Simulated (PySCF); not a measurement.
# isobutanol: ΔSCF against reference XPS values

What was measured (core binding energies): C 1s of C4 291.94 eV [1]; O 1s of O5 538.56 eV [1]. Sources and the comparison follow the method.

Isobutanol, C4H10O.
Z-matrix (Å and degrees, GFN2-xTB geometry), rows numbered from 1:
```
C 
C   1  1.5263
C   2  1.5256  1  111.10
C   2  1.5345  1  110.10  3   122.44
O   4  1.4076  2  113.16  1    61.77
H   1  1.0875  2  110.79  3    65.03
H   1  1.0878  2  110.19  3   -55.17
H   1  1.0874  2  110.10  3  -174.57
H   2  1.0984  1  108.61  3  -119.46
H   3  1.0875  2  110.35  1   -57.67
H   3  1.0881  2  110.84  1  -177.84
H   3  1.0878  2  110.32  1    62.12
H   4  1.0924  2  109.97  1   -55.74
H   4  1.1006  2  109.61  1  -174.71
H   5  0.9638  4  108.55  2    57.79
```

Theory: PySCF 2.14.0, delta-SCF UKS SCAN, pcX-2 on the ionised atom, pcseg-1 elsewhere, spin-free X2C. These are vertical core ionisation energies against the vacuum level, from separate self-consistent calculations with and without the core hole.

```
atom             environment  level  this calculation (eV)  reference (eV)  difference (eV)  source
  C4  carbinol carbon (C–OH)   C 1s                 291.91          291.94            -0.03     [1]
  O5          alcohol oxygen   O 1s                 538.59          538.56            +0.03     [1]
```

[1] measured, gas; Abu-samha, Wang, Carroll, Saethre, Boerve, Phys. Chem. Chem. Phys. 2026 (oxygen 1s photoelectron spectroscopy of gaseous alcohols) Note: vertical.

How well does this level of theory reproduce the measurements here?

Over the 2 different measured values (2 distinct lines) the mean signed difference is 0.00 eV, the mean unsigned one 0.03 eV and the largest 0.03 eV. The calculation is vertical and has no vibrational structure, and measured positions depend on the energy calibration.

What does the calculation give for the levels without a reference value here?

C1/C3 C 1s 290.32 eV; C2 C 1s 290.61 eV.

Lowest listed C 1s: C1/C3, bonded to C and 3 H. Highest, 1.59 eV above it: C4, bonded to O, C and 2 H. The widest gap between neighbouring values is 1.30 eV, between 290.61 and 291.91 eV.

Topologically equivalent atoms share the value of their first member; where this conformer doesn't relate them by symmetry, their own values could differ. One conformer (not necessarily the lowest) at the GFN2-xTB geometry, without solvent, vibrations or thermal averaging.

Cost: the PySCF run behind this (15 atoms in its input) took 32 s of wall time on one thread (processor not recorded).
